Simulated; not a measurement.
In r²SCAN (plane waves, PAW), RuS$_{2}$ in the cubic phase (Pa-3; Ru on 4a, S on 8c) relaxes to a = 5.632 Å. Ru has 6 nearest neighbours from 2.36 Å (octahedral); S has 4 nearest neighbours from 2.19 Å (tetrahedral). Its formation energy from the elements is -0.71 eV/atom, with no fitted shifts.

It is gapped at this level: 0.88 eV (indirect). The valence maximum lies on the Γ–X line, 90 % of the way from Γ and the conduction minimum at Γ. The screened hybrid HSE06 puts the gap at 1.74 eV. Gap from r²SCAN with spin–orbit coupling: 0.87 eV. Electrons at the band edge weigh 0.37 mₑ (isotropic). The hole mass is 0.58, 0.97, 2.8 mₑ (principal values).

An equation-of-state fit gives a bulk modulus of 183 GPa. The relaxed-ion elastic constants in GPa are C11 = 430, C12 = 59.2, C44 = 105. The elastic constants imply a Debye temperature near 620 K. Perturbation theory gives ε∞ = 14.5. Letting the ions move raises it to ε0 = 17.5. Born charges are Ru -3.74, S +1.87 e. The phonon dispersion is stable (no imaginary branch). Without the LO–TO term the highest mode at Γ lies at 430 cm⁻¹. Bader charges are Ru +0.67, S -0.33 e.

Measured, for comparison: ΔH_f (eV/atom) -0.71 [room temperature; 298 K; as given in Amanda Wang, Ryan Kingsbury, Matthew McDermott et al., Scientific Reports (2021), doi:10.1038/s41598-021-94550-5] against -0.71. The calculation is for a static lattice.

Symmetry was held in the r²SCAN relaxation. No spin polarisation was allowed. The references are the lowest solids computed at this level, not always the standard phases. Scalar-relativistic: spin–orbit coupling is off unless named, which matters more the heavier the elements.

Potentials: the later of the program's two PAW sets.
